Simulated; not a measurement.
# C4HFS: a spread of methods and bases, part 2 of 2

Gaussian basis; the settings change from run to run. Earlier steps stand in the parts before.

### 6 B3LYP5/def2-mTZVP

This run has atoms shaken by 0.03 Å, density fitting with cc-pVTZ-jkfit, high accuracy.

in.yaml

```yaml
crystal:
  periodic: [false, false, false]
  atoms:
    - {symbol: F, position_ang: [-0.383799, -1.396489, 1.975780]}
    - {symbol: C, position_ang: [-0.152959, -0.824588, 0.860630]}
    - {symbol: C, position_ang: [0.135508, -1.326723, -0.376754]}
    - {symbol: C, position_ang: [0.258308, -0.289646, -1.116832]}
    - {symbol: C, position_ang: [0.120710, 1.000197, -0.870092]}
    - {symbol: S, position_ang: [-0.157620, 0.941159, 0.905116]}
    - {symbol: H, position_ang: [0.255029, 1.966379, -1.421489]}
basis:
  gaussian: {orbitals: def2-mTZVP, fitting: {mean_field: cc-pVTZ-jkfit}}
hamiltonian: {xc: {name: B3LYP5}}
accuracy: high
output: {forces: true}
```

On the command line:

```
$ dft run in.yaml --threads 2 --pin off --events-out ev --progress --plain --max-ram 4352MiB
```

Log:

```text
Functional definition: B3LYP5
  name "B3LYP5"
  cite "Stephens, Devlin, Chabalowski & Frisch, J. Phys. Chem. 98, 11623 (1994) doi:10.1021/j100096a001"
  cite "Becke, Phys. Rev. A 38, 3098 (1988) doi:10.1103/PhysRevA.38.3098"
  cite "Lee, Yang & Parr, Phys. Rev. B 37, 785 (1988) doi:10.1103/PhysRevB.37.785"
  cite "Vosko, Wilk & Nusair, Can. J. Phys. 58, 1200 (1980) doi:10.1139/p80-159"
  parameter a0 = 0.2
  parameter ax = 0.72
  parameter ac = 0.81
  exchange = (1 - a0 - ax)*slater_x + ax*b88_x + a0*exact_x
  correlation = (1 - ac)*vwn5_c + ac*lyp_c
546 factors; integrals over basis functions are off by at most 1.7e-1 eV
mean field evaluation 1: about -17697.8322 eV, gradient 6.6e1 eV
mean field evaluation 2: about -17676.9259 eV, gradient 1.1e2 eV
mean field evaluation 4: about -17708.0731 eV, gradient 1.3e1 eV
mean field evaluation 8: about -17708.4232 eV, gradient 1.5e-1 eV
mean field evaluation 16: about -17708.4212 eV, gradient 1.4e-4 eV
mean field -17708.42123919 eV, -650.7724773410 hartree, gradient 4.9e-8 eV, S^2 0.000000; 0 other end points of the search recorded, 0 dependent functions left out
the calculation of the forces begins
reference -17708.42127402 eV, -650.7724786212 hartree; 25, 25 occupied and 95, 95 virtual orbitals, 546 factors
Total energy: -17708.42127402 eV, -650.7724786212 hartree
Atom 0 at    -0.383799    -1.396489     1.975780 Å, force    -0.499234    -1.626925     2.551113 eV/Å
Atom 1 at    -0.152959    -0.824588     0.860630 Å, force     0.811367     0.775485    -2.912279 eV/Å
Atom 2 at     0.135508    -1.326723    -0.376754 Å, force    -0.234777     0.188422     0.437718 eV/Å
Atom 3 at     0.258308    -0.289646    -1.116832 Å, force    -0.051615    -0.747856    -0.170100 eV/Å
Atom 4 at     0.120710     1.000197    -0.870092 Å, force     0.423227     1.905225    -0.488238 eV/Å
Atom 5 at    -0.157620     0.941159     0.905116 Å, force    -0.221473     0.775390    -0.100638 eV/Å
Atom 6 at     0.255029     1.966379    -1.421489 Å, force    -0.227495    -1.269740     0.682423 eV/Å
Dipole moment:     0.039579     0.430701    -0.168493 e Å
```

Run time: 4.1 s. Hardware: 2 threads of Arm Neoverse V1, shared host.

Largest force 3.121 eV/Å, dipole 2.23 D.

### 7 rPW86-PBE/aug-cc-pVTZ

Set apart from the defaults: charge +1, multiplicity 2, D4 dispersion, relativity set to none.

in.yaml

```yaml
crystal:
  periodic: [false, false, false]
  atoms:
    - {symbol: F, position_ang: [-0.362500, -1.451982, 1.978409]}
    - {symbol: C, position_ang: [-0.146057, -0.829411, 0.829691]}
    - {symbol: C, position_ang: [0.093753, -1.350686, -0.395882]}
    - {symbol: C, position_ang: [0.222636, -0.296480, -1.106669]}
    - {symbol: C, position_ang: [0.162025, 1.007527, -0.842825]}
    - {symbol: S, position_ang: [-0.168695, 0.923065, 0.878754]}
    - {symbol: H, position_ang: [0.259938, 1.929965, -1.387080]}
basis:
  gaussian: {orbitals: aug-cc-pVTZ}
total_charge: 1
magnetization: {spin_polarized: true, initial_magnetization: 1}
hamiltonian: {xc: {name: rPW86-PBE}, dispersion: d4, pseudopotentials: {relativity: none}}
output: {forces: true}
```

The command is unchanged.

Log:

```text
Functional definition: rPW86-PBE
  name "rPW86-PBE"
  cite "Murray, Lee & Langreth, J. Chem. Theory Comput. 5, 2754 (2009) doi:10.1021/ct900365q"
  cite "Perdew, Burke & Ernzerhof, Phys. Rev. Lett. 77, 3865 (1996) doi:10.1103/PhysRevLett.77.3865"
  parent pbe
  exchange = rpw86_x
  correlation = pbe_c
1395 factors; their error is unknown
mean field evaluation 1: about -17699.3279 eV, gradient 7.6e1 eV
mean field evaluation 2: about -17498.8638 eV, gradient 2.0e2 eV
mean field evaluation 4: about -17704.8875 eV, gradient 6.2e1 eV
mean field evaluation 8: about -17728.2365 eV, gradient 1.9e0 eV
mean field evaluation 16: about -17728.2067 eV, gradient 4.4e-2 eV
mean field evaluation 32: about -17728.2073 eV, gradient 2.2e-5 eV
mean field -17728.20726808 eV, -651.4996004916 hartree, gradient 1.1e-5 eV, S^2 0.761926; 6 other end points of the search recorded, 0 dependent functions left out
the calculation of the forces begins
reference -17728.20739232 eV, -651.4996050571 hartree; 25, 24 occupied and 278, 279 virtual orbitals, 1395 factors
Total energy: -17728.42049727 eV, -651.5074365198 hartree
Atom 0 at    -0.362500    -1.451982     1.978409 Å, force     0.149931     0.388702    -0.794113 eV/Å
Atom 1 at    -0.146057    -0.829411     0.829691 Å, force    -0.450178    -0.645763     2.363856 eV/Å
Atom 2 at     0.093753    -1.350686    -0.395882 Å, force     0.518249    -0.031848    -2.690780 eV/Å
Atom 3 at     0.222636    -0.296480    -1.106669 Å, force     0.157564    -3.472451    -0.683701 eV/Å
Atom 4 at     0.162025     1.007527    -0.842825 Å, force    -0.157688     1.280007     0.770440 eV/Å
Atom 5 at    -0.168695     0.923065     0.878754 Å, force    -0.250433     2.211581     1.214444 eV/Å
Atom 6 at     0.259938     1.929965    -1.387080 Å, force     0.032556     0.269772    -0.180146 eV/Å
Dipole moment:     0.100322     0.518102    -0.541383 e Å
```

Run time: 85 s. Hardware: 2 threads of Arm Neoverse V1, shared host; peak memory 1.4 GiB.

Largest force 3.543 eV/Å, ⟨S²⟩ 0.762.

### 8 r2SCANh/aug-pcseg-2

This run has density fitting with def2-universal-jkfit, D3(BJ) dispersion.

in.yaml, as its differences from that of step 7:

```diff
@@ -11,6 +11,4 @@
 basis:
-  gaussian: {orbitals: aug-cc-pVTZ}
-total_charge: 1
-magnetization: {spin_polarized: true, initial_magnetization: 1}
-hamiltonian: {xc: {name: rPW86-PBE}, dispersion: d4, pseudopotentials: {relativity: none}}
+  gaussian: {orbitals: aug-pcseg-2, fitting: {mean_field: def2-universal-jkfit}}
+hamiltonian: {xc: {name: r2SCANh}, dispersion: d3bj}
 output: {forces: true}
```

Same command.

Log:

```text
Warning: the engine holds no damping parameters fitted to this dispersion correction and functional, so the run takes those fitted to r2scanh beside the three-body term, which d3bj leaves out (hamiltonian.dispersion, under Limitations)
Functional definition: r2SCANh
  name "r2SCANh"
  cite "Bursch, Neugebauer, Ehlert & Grimme, J. Chem. Phys. 156, 134105 (2022) doi:10.1063/5.0086040"
  cite "Furness, Kaplan, Ning, Perdew & Sun, J. Phys. Chem. Lett. 11, 8208 (2020) doi:10.1021/acs.jpclett.0c02405"
  cite "Furness, Kaplan, Ning, Perdew & Sun, J. Phys. Chem. Lett. 11, 9248 (2020) doi:10.1021/acs.jpclett.0c03077"
  parent r2scan
  parameter a = 0.1
  parameter k0 = 0.174
  parameter k1 = 0.065
  parameter a1 = 4.9479
  exchange = (1 - a)*r2scan_x(k0 = k0, k1 = k1, a1 = a1) + a*exact_x
  correlation = r2scan_c
523 factors; integrals over basis functions are off by at most 9.7e-1 eV
mean field evaluation 1: about -17696.8624 eV, gradient 7.2e1 eV
mean field evaluation 2: about -17626.9089 eV, gradient 1.6e2 eV
mean field evaluation 4: about -17707.9408 eV, gradient 2.3e1 eV
mean field evaluation 8: about -17709.3283 eV, gradient 2.2e-1 eV
mean field evaluation 16: about -17709.3272 eV, gradient 2.9e-4 eV
mean field -17709.32716750 eV, -650.8057695927 hartree, gradient 1.6e-5 eV, S^2 0.000000; 0 other end points of the search recorded, 0 dependent functions left out
the calculation of the forces begins
reference -17709.32718846 eV, -650.8057703627 hartree; 25, 25 occupied and 278, 278 virtual orbitals, 523 factors
Total energy: -17709.37950574 eV, -650.8076929872 hartree
Atom 0 at    -0.362500    -1.451982     1.978409 Å, force    -0.020446    -0.040079     0.107895 eV/Å
Atom 1 at    -0.146057    -0.829411     0.829691 Å, force     0.019774    -0.040214    -0.101353 eV/Å
Atom 2 at     0.093753    -1.350686    -0.395882 Å, force     0.013836    -0.033088    -0.070735 eV/Å
Atom 3 at     0.222636    -0.296480    -1.106669 Å, force    -0.007120    -0.009008     0.037339 eV/Å
Atom 4 at     0.162025     1.007527    -0.842825 Å, force     0.041242     0.075014    -0.216336 eV/Å
Atom 5 at    -0.168695     0.923065     0.878754 Å, force    -0.033934     0.136705     0.170855 eV/Å
Atom 6 at     0.259938     1.929965    -1.387080 Å, force    -0.013353    -0.089330     0.072335 eV/Å
Dipole moment:     0.040660     0.494353    -0.230431 e Å
```

It took 13 s on 2 threads of Arm Neoverse V1, shared host; peak memory 0.5 GiB.

Largest force 0.233 eV/Å, dipole 2.63 D.

### 9 B2PLYP/ANO-RCC-VTZP

Options: unrestricted orbitals, atoms shaken by 0.03 Å, relativity set to scalar.

in.yaml

```yaml
crystal:
  periodic: [false, false, false]
  atoms:
    - {symbol: F, position_ang: [-0.374429, -1.513931, 1.942548]}
    - {symbol: C, position_ang: [-0.156523, -0.850509, 0.811720]}
    - {symbol: C, position_ang: [0.133383, -1.329095, -0.400799]}
    - {symbol: C, position_ang: [0.190475, -0.276186, -1.101769]}
    - {symbol: C, position_ang: [0.223486, 1.009739, -0.820163]}
    - {symbol: S, position_ang: [-0.173506, 0.955747, 0.845990]}
    - {symbol: H, position_ang: [0.235156, 1.936409, -1.376722]}
basis:
  gaussian: {orbitals: ANO-RCC-VTZP}
magnetization: {spin_polarized: true, initial_magnetization: 0}
hamiltonian: {xc: {name: B2PLYP}, pseudopotentials: {relativity: scalar}}
```

Launched as before.

Log:

```text
Functional definition: B2PLYP
  name "B2PLYP"
  cite "Grimme, J. Chem. Phys. 124, 034108 (2006) doi:10.1063/1.2148954"
  cite "Becke, Phys. Rev. A 38, 3098 (1988) doi:10.1103/PhysRevA.38.3098"
  cite "Lee, Yang & Parr, Phys. Rev. B 37, 785 (1988) doi:10.1103/PhysRevB.37.785"
  parameter a = 0.53
  parameter c = 0.27
  exchange = (1 - a)*b88_x + a*exact_x
  correlation = (1 - c)*lyp_c + c*(mp2_os + mp2_ss)
1205 factors; integrals over basis functions are off by at most 1.4e-3 eV
mean field evaluation 1: about -17725.0147 eV, gradient 3.3e1 eV
mean field evaluation 2: about -17725.1625 eV, gradient 3.3e1 eV
mean field evaluation 4: about -17729.9111 eV, gradient 5.1e0 eV
mean field evaluation 8: about -17730.0616 eV, gradient 4.8e-1 eV
mean field evaluation 16: about -17730.0631 eV, gradient 1.3e-3 eV
mean field evaluation 32: about -17730.1129 eV, gradient 2.0e-1 eV
mean field -17730.11370979 eV, -651.5696609320 hartree, gradient 2.6e-6 eV, S^2 0.335013; 6 other end points of the search recorded, 0 dependent functions left out
10 core orbitals not correlated: weight in the atoms' cores, before any rotation towards them, 1.000 or more for the frozen orbitals, at most 0.000 for the correlated occupied ones
reference -17730.11388097 eV, -651.5696672227 hartree; 15, 15 occupied and 173, 173 virtual orbitals, 1205 factors
second order -34.41108169 eV of doubles, -0.00000000 eV of singles
Total energy: -17739.40487302 eV, -651.9111048831 hartree
Relativity: scalar
```

Wall time 47 s (2 threads of Arm Neoverse V1, shared host); peak memory 0.74 GiB.

⟨S²⟩ 0.335. The spin excess of 0.34 shows a contaminated determinant.

### 10 RPBE/def2-TZVPD

Set apart from the defaults: atoms shaken by 0.08 Å, density fitting with def2-universal-jkfit, D3(BJ) dispersion.

in.yaml

```yaml
crystal:
  periodic: [false, false, false]
  atoms:
    - {symbol: F, position_ang: [-0.337975, -1.289149, 1.906985]}
    - {symbol: C, position_ang: [-0.132380, -0.803068, 0.895885]}
    - {symbol: C, position_ang: [0.057832, -1.413599, -0.390597]}
    - {symbol: C, position_ang: [0.295107, -0.312294, -1.019864]}
    - {symbol: C, position_ang: [0.203331, 0.898094, -0.892430]}
    - {symbol: S, position_ang: [-0.207514, 0.929305, 0.880955]}
    - {symbol: H, position_ang: [0.070326, 1.908168, -1.483055]}
basis:
  gaussian: {orbitals: def2-TZVPD, fitting: {mean_field: def2-universal-jkfit}}
hamiltonian: {xc: {name: RPBE}, dispersion: d3bj}
```

Same command.

Log:

```text
Functional definition: RPBE
  name "RPBE"
  cite "Hammer, Hansen & Nørskov, Phys. Rev. B 59, 7413 (1999) doi:10.1103/PhysRevB.59.7413"
  cite "Perdew, Burke & Ernzerhof, Phys. Rev. Lett. 77, 3865 (1996) doi:10.1103/PhysRevLett.77.3865"
  parameter kappa = 0.804
  parameter beta = 0.06672455060314922
  exchange = rpbe_x(kappa = kappa, mu = beta*pi^2/3)
  correlation = pbe_c(beta = beta)
523 factors; integrals over basis functions are off by at most 1.6e0 eV
mean field evaluation 1: about -17693.5080 eV, gradient 8.5e1 eV
mean field evaluation 2: about -17507.6179 eV, gradient 2.3e2 eV
mean field evaluation 4: about -17706.0942 eV, gradient 4.4e1 eV
mean field evaluation 8: about -17711.3819 eV, gradient 1.5e0 eV
mean field evaluation 16: about -17711.3867 eV, gradient 3.6e-4 eV
mean field -17711.38674598 eV, -650.8814577058 hartree, gradient 4.7e-5 eV, S^2 0.000000; 1 other end points of the search recorded, 0 dependent functions left out
reference -17711.38679976 eV, -650.8814596820 hartree; 25, 25 occupied and 218, 218 virtual orbitals, 523 factors
Total energy: -17712.66497279 eV, -650.9284316744 hartree
```

Wall time 4.3 s (2 threads of Arm Neoverse V1, shared host).

### 11 The runs in one table

| level | charge | multiplicity | geometry | functions | energy (eV) | time |
| --- | --- | --- | --- | --- | --- | --- |
| CAM-B3LYP/STO-3G | 1 | 2 | relaxed, point charge | 35 | -17491.456 | 3.9 s |
| rPW86-PBE/aug-cc-pVDZ | 0 | 1 | shaken | 151 | -17733.842 | 9.5 s |
| B2GP-PLYP/def2-mTZVPP | 0 | 1 | relaxed | 132 | -17700.884 | 7 s |
| CCSD/STO-3G | 0 | 1 | relaxed | 35 | -17456.344 | 4.6 s |
| B3LYP5/def2-mTZVP | 0 | 1 | shaken | 120 | -17708.421 | 4.1 s |
| rPW86-PBE/aug-cc-pVTZ | 1 | 2 | relaxed | 303 | -17728.420 | 85 s |
| r2SCANh/aug-pcseg-2 | 0 | 1 | relaxed | 303 | -17709.380 | 13 s |
| B2PLYP/ANO-RCC-VTZP | 0 | 1 | shaken | 198 | -17739.405 | 47 s |
| RPBE/def2-TZVPD | 0 | 1 | shaken | 243 | -17712.665 | 4.3 s |

### 12 Results

What follows sums up all 2 parts.

```
                                         quantity                        value
                                             runs                            9
                                         quickest      CAM-B3LYP/STO-3G, 3.9 s
                                          slowest  rPW86-PBE/aug-cc-pVTZ, 85 s
spread of total energies, same state and geometry                     253.0 eV
                  dipole, same state and geometry               2.59 to 2.63 D
```

rPW86-PBE/aug-cc-pVTZ took 22 times as long as CAM-B3LYP/STO-3G. The jobs differ in tasks and options as well as level. Total energies at one charge and spin differ by 253 eV between levels, so only differences within one level mean anything. At the PBE0-D4/def2-TZVP geometry and in the same state, runs without warnings or point charges leave forces up to 0.86 eV/Å (B2GP-PLYP/def2-mTZVPP), against 3.1 eV/Å where the atoms were moved.
